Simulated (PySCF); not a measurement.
PySCF input (TPSSh/def2-TZVPD):

```python
from pyscf import gto, scf, dft

mol = gto.M(
    atom='''
    C     0.86960503    1.66518517   -0.12267063
    C     0.10658209    0.63012540    0.03870510
    C    -0.68708286   -0.44387260    0.20689303
    C    -0.34283198   -1.75679535   -0.09043260
    H     1.53637185    2.01545253    0.66246752
    H     0.88059896    2.23165153   -1.05148823
    H    -1.67916485   -0.25344235    0.61049230
    H     0.62962337   -2.00162375   -0.49338437
    H    -1.04506298   -2.55989368    0.07694336
    ''',
    basis='def2-tzvpd',
    charge=0,
    spin=1,
    verbose=4,
)

mf = dft.UKS(mol, xc='tpssh').density_fit(auxbasis='def2-universal-jkfit')
mf.grids.level = 3
mf.conv_tol = 1e-9
mf.max_cycle = 100
mf.max_memory = 1500
mf.kernel()
if not mf.converged:
    mf = mf.newton()
    mf.kernel(mf.make_rdm1())
for _ in range(2):
    mo, _, stable, _ = mf.stability(return_status=True)
    if stable:
        break
    mf.kernel(mf.make_rdm1(mo, mf.mo_occ))
mf.analyze()
```

Output:

```
PySCF version 2.14.0

[INPUT] verbose = 4
[INPUT] num. atoms = 9
[INPUT] num. electrons = 29
[INPUT] charge = 0
[INPUT] spin (= nelec alpha-beta = 2S) = 1
[INPUT] symmetry False subgroup None
[INPUT] Mole.unit = angstrom
[INPUT] Symbol           X                Y                Z      unit          X                Y                Z       unit  Magmom
[INPUT]  1 C      0.869605030000   1.665185170000  -0.122670630000 AA    1.643315343244   3.146743917987  -0.231813894228 Bohr   0.0
[INPUT]  2 C      0.106582090000   0.630125400000   0.038705100000 AA    0.201410959884   1.190764430132   0.073142038624 Bohr   0.0
[INPUT]  3 C     -0.687082860000  -0.443872600000   0.206893030000 AA   -1.298398430283  -0.838797648199   0.390971163781 Bohr   0.0
[INPUT]  4 C     -0.342831980000  -1.756795350000  -0.090432600000 AA   -0.647858548942  -3.319862068409  -0.170892846732 Bohr   0.0
[INPUT]  5 H      1.536371850000   2.015452530000   0.662467520000 AA    2.903322021991   3.808653298762   1.251882179220 Bohr   0.0
[INPUT]  6 H      0.880598960000   2.231651530000  -1.051488230000 AA    1.664090859977   4.217210197167  -1.987024777904 Bohr   0.0
[INPUT]  7 H     -1.679164850000  -0.253442350000   0.610492300000 AA   -3.173161684496  -0.478936629866   1.153663248156 Bohr   0.0
[INPUT]  8 H      0.629623370000  -2.001623750000  -0.493384370000 AA    1.189815730926  -3.782520691925  -0.932361333441 Bohr   0.0
[INPUT]  9 H     -1.045062980000  -2.559893680000   0.076943360000 AA   -1.974882815122  -4.837497963205   0.145401877504 Bohr   0.0

nuclear repulsion = 96.1680969734207
number of shells = 77
number of NR pGTOs = 263
number of NR cGTOs = 193
basis = def2-tzvpd
ecp = {}

******** <class 'pyscf.df.df_jk.DFUKS'> ********
method = DFUKS
initial guess = minao
damping factor = 0
level_shift factor = 0
DIIS = <class 'pyscf.scf.diis.CDIIS'>
diis_start_cycle = 1
diis_space = 8
diis_damp = 0
SCF conv_tol = 1e-09
SCF conv_tol_grad = None
SCF max_cycles = 100
direct_scf = False
number electrons alpha = 15  beta = 14
XC library pyscf.dft.libxc version 7.1.2
    S. Lehtola, C. Steigemann, M. J. T. Oliveira, and M. A. L. Marques,  SoftwareX 7, 1–5 (2018)
XC functionals = tpssh
    V. N. Staroverov, G. E. Scuseria, J. Tao, and J. P. Perdew,  J. Chem. Phys. 119, 12129 (2003)
radial grids:
    Treutler-Ahlrichs [JCP 102, 346 (1995); DOI:10.1063/1.469408] (M4) radial grids

becke partition: Becke, JCP 88, 2547 (1988); DOI:10.1063/1.454033
pruning grids: <function nwchem_prune>
grids dens level: 3
symmetrized grids: False
atomic radii adjust function: <function treutler_atomic_radii_adjust>
small_rho_cutoff = 0
Set gradient conv threshold to 3.16228e-05
tot grids = 105512
******** <class 'pyscf.df.df.DF'> ********
auxbasis = def2-universal-jkfit
init E= -155.691217259362
  alpha nocc = 15  HOMO = -0.196319009475342  LUMO = -0.0760617436715521
[...]
  beta  nocc = 14  HOMO = -0.262567837989531  LUMO = -0.0857500544572893
  HOMO = -0.18244532082  LUMO = -0.0857500544573  gap/eV = 2.63121
Extra cycle  E= -155.397083278839  delta_E= 4.09e-12  |g|= 7.98e-06  |ddm|= 2.19e-05
converged SCF energy = -155.397083278839  <S^2> = 0.7806749  2S+1 = 2.0304432
uhf_internal: lowest eigs of H = [0.21694147 0.24620632 0.25023671]
<class 'pyscf.df.df_jk.DFUKS'> wavefunction is stable in the internal stability analysis
**** SCF Summaries ****
Total Energy =                        -155.397083278838977
Nuclear Repulsion Energy =              96.168096973420660
One-electron Energy =                 -397.578773204066465
Two-electron Energy =                  146.013592951806828
Two-electron Coulomb Energy =          169.553353051488898
DFT Exchange-Correlation Energy =      -23.539760099682063
HOMO-LUMO gap [eV] =                     2.631212219297060
**** MO energy ****
                             alpha | beta                alpha | beta
MO #1   energy= -10.1349094970705  | -10.1332856529514  occ= 1 | 1
MO #2   energy= -10.1296954033192  | -10.1253782145584  occ= 1 | 1
MO #3   energy= -10.1226336928802  | -10.1218038584852  occ= 1 | 1
MO #4   energy= -10.1200853437707  | -10.1119125336755  occ= 1 | 1
MO #5   energy= -0.795379475284193 | -0.78435223695671  occ= 1 | 1
MO #6   energy= -0.727120401654098 | -0.719080046314417 occ= 1 | 1
MO #7   energy= -0.624869253531553 | -0.608979872310833 occ= 1 | 1
MO #8   energy= -0.509632941804394 | -0.502869429763461 occ= 1 | 1
MO #9   energy= -0.460401945075279 | -0.456143366775446 occ= 1 | 1
MO #10  energy= -0.435788252085417 | -0.423011607285489 occ= 1 | 1
MO #11  energy= -0.423779397038717 | -0.419098255370727 occ= 1 | 1
MO #12  energy= -0.371152788152074 | -0.367479986918269 occ= 1 | 1
MO #13  energy= -0.310025597183383 | -0.283820313310244 occ= 1 | 1
MO #14  energy= -0.26594508805098  | -0.262567837989531 occ= 1 | 1
MO #15  energy= -0.182445320819802 | -0.0857500544572893 occ= 1 | 0
MO #16  energy= -0.0130009352474936 | -0.00706687022263576 occ= 0 | 0
MO #17  energy= 0.0114674833309854 | 0.0146506282374123 occ= 0 | 0
MO #18  energy= 0.0161478588775097 | 0.0372598843404603 occ= 0 | 0
MO #19  energy= 0.0326650960603668 | 0.0386034500489888 occ= 0 | 0
MO #20  energy= 0.040681685095292  | 0.0420604244954757 occ= 0 | 0
MO #21  energy= 0.0658080455257064 | 0.0684701512396515 occ= 0 | 0
MO #22  energy= 0.0924325136427198 | 0.0964955743327846 occ= 0 | 0
MO #23  energy= 0.095709791864151  | 0.0982076529802773 occ= 0 | 0
MO #24  energy= 0.116825581400694  | 0.117907997164056  occ= 0 | 0
MO #25  energy= 0.119268679077635  | 0.123012420549132  occ= 0 | 0
MO #26  energy= 0.12475889267098   | 0.129439298925323  occ= 0 | 0
MO #27  energy= 0.134597607612438  | 0.137641900138926  occ= 0 | 0
MO #28  energy= 0.14631398290113   | 0.148103796173415  occ= 0 | 0
MO #29  energy= 0.155535358813847  | 0.166028165896193  occ= 0 | 0
MO #30  energy= 0.177570915023974  | 0.186704539418157  occ= 0 | 0
MO #31  energy= 0.186654669466989  | 0.189643469633937  occ= 0 | 0
MO #32  energy= 0.190910484861685  | 0.195486457411565  occ= 0 | 0
MO #33  energy= 0.194416699855047  | 0.202875079067385  occ= 0 | 0
MO #34  energy= 0.213251990980164  | 0.216778309634802  occ= 0 | 0
MO #35  energy= 0.236588748741261  | 0.241592861496017  occ= 0 | 0
MO #36  energy= 0.240733334232008  | 0.241659403265842  occ= 0 | 0
MO #37  energy= 0.241484883542104  | 0.245082403999171  occ= 0 | 0
MO #38  energy= 0.24445207837143   | 0.252457664113441  occ= 0 | 0
MO #39  energy= 0.255266809233319  | 0.259393052211719  occ= 0 | 0
MO #40  energy= 0.264678886220291  | 0.267998937496846  occ= 0 | 0
MO #41  energy= 0.27151443787202   | 0.275673076842157  occ= 0 | 0
MO #42  energy= 0.282978787563043  | 0.285217103996573  occ= 0 | 0
MO #43  energy= 0.287908865943067  | 0.292214871954569  occ= 0 | 0
MO #44  energy= 0.309193652262566  | 0.314899238554467  occ= 0 | 0
MO #45  energy= 0.312793492378138  | 0.316429436449086  occ= 0 | 0
MO #46  energy= 0.313956646357555  | 0.317183637222261  occ= 0 | 0
MO #47  energy= 0.319838203917296  | 0.323938700837569  occ= 0 | 0
MO #48  energy= 0.3381378601475    | 0.341641474578471  occ= 0 | 0
MO #49  energy= 0.345508822478443  | 0.353764212493959  occ= 0 | 0
MO #50  energy= 0.353246839982273  | 0.356444253202389  occ= 0 | 0
MO #51  energy= 0.358523247347726  | 0.361273804546604  occ= 0 | 0
MO #52  energy= 0.365943417572649  | 0.370487346298796  occ= 0 | 0
MO #53  energy= 0.368232417301419  | 0.371884137541373  occ= 0 | 0
MO #54  energy= 0.383108196089893  | 0.391122179560343  occ= 0 | 0
MO #55  energy= 0.390739555527998  | 0.399730639642021  occ= 0 | 0
MO #56  energy= 0.415798131281894  | 0.420877391387709  occ= 0 | 0
MO #57  energy= 0.42722356975465   | 0.430729497924251  occ= 0 | 0
MO #58  energy= 0.431888713135816  | 0.437548995498195  occ= 0 | 0
MO #59  energy= 0.435296321374865  | 0.443520724383438  occ= 0 | 0
MO #60  energy= 0.454413748481559  | 0.459314592019374  occ= 0 | 0
MO #61  energy= 0.45638584650675   | 0.461323178685208  occ= 0 | 0
MO #62  energy= 0.466588337591081  | 0.468935944292301  occ= 0 | 0
MO #63  energy= 0.493455118569127  | 0.498805334387154  occ= 0 | 0
MO #64  energy= 0.514787682706041  | 0.518766561602607  occ= 0 | 0
MO #65  energy= 0.532159427466375  | 0.542938161985233  occ= 0 | 0
MO #66  energy= 0.548223719018343  | 0.54790885715428   occ= 0 | 0
MO #67  energy= 0.555565242976724  | 0.566224698233522  occ= 0 | 0
MO #68  energy= 0.581217238448591  | 0.5838877091385    occ= 0 | 0
MO #69  energy= 0.603073276279436  | 0.607244787576972  occ= 0 | 0
MO #70  energy= 0.615607310668865  | 0.618810879758325  occ= 0 | 0
MO #71  energy= 0.627892134603452  | 0.628518796878985  occ= 0 | 0
MO #72  energy= 0.629216589361271  | 0.63334031319917   occ= 0 | 0
MO #73  energy= 0.646831375493437  | 0.651596066408692  occ= 0 | 0
MO #74  energy= 0.666164241158823  | 0.674571713159432  occ= 0 | 0
MO #75  energy= 0.669031220588761  | 0.678697455484586  occ= 0 | 0
MO #76  energy= 0.686878347861762  | 0.692754432623615  occ= 0 | 0
MO #77  energy= 0.695244400921656  | 0.702183100703116  occ= 0 | 0
MO #78  energy= 0.700483250515587  | 0.705951369819689  occ= 0 | 0
MO #79  energy= 0.714042031219273  | 0.718975066683342  occ= 0 | 0
MO #80  energy= 0.717348100601397  | 0.723145831067027  occ= 0 | 0
MO #81  energy= 0.735961719826565  | 0.745124897745438  occ= 0 | 0
MO #82  energy= 0.74110621472668   | 0.752401386543648  occ= 0 | 0
MO #83  energy= 0.76898563592731   | 0.776803388256759  occ= 0 | 0
MO #84  energy= 0.777791861065827  | 0.785080130810264  occ= 0 | 0
MO #85  energy= 0.82925465319649   | 0.836102417075732  occ= 0 | 0
MO #86  energy= 0.844933079381281  | 0.855420052079602  occ= 0 | 0
MO #87  energy= 0.857345940919829  | 0.862187603939235  occ= 0 | 0
MO #88  energy= 0.885703495812177  | 0.902012117858106  occ= 0 | 0
MO #89  energy= 0.919433091357099  | 0.934380118702563  occ= 0 | 0
MO #90  energy= 0.968606818817783  | 0.972130137776745  occ= 0 | 0
MO #91  energy= 0.994183678484784  | 1.00669389826211   occ= 0 | 0
MO #92  energy= 1.03219641115214   | 1.0379972903165    occ= 0 | 0
MO #93  energy= 1.05010370028563   | 1.06867575381218   occ= 0 | 0
MO #94  energy= 1.1069151532234    | 1.11215525492205   occ= 0 | 0
MO #95  energy= 1.1154080536417    | 1.12470037870721   occ= 0 | 0
MO #96  energy= 1.13522647622611   | 1.14756166189101   occ= 0 | 0
MO #97  energy= 1.19261325406253   | 1.20811385698666   occ= 0 | 0
MO #98  energy= 1.2432028279685    | 1.25347460465449   occ= 0 | 0
MO #99  energy= 1.2997134958801    | 1.30630483946253   occ= 0 | 0
MO #100 energy= 1.35726481017      | 1.36318286113247   occ= 0 | 0
MO #101 energy= 1.40887660937704   | 1.41338601186784   occ= 0 | 0
MO #102 energy= 1.42049651885846   | 1.42367084533933   occ= 0 | 0
MO #103 energy= 1.47056428952135   | 1.48367501439798   occ= 0 | 0
MO #104 energy= 1.50153933896653   | 1.50587393798176   occ= 0 | 0
[...]
```

It need not be the lowest isomer of its formula.
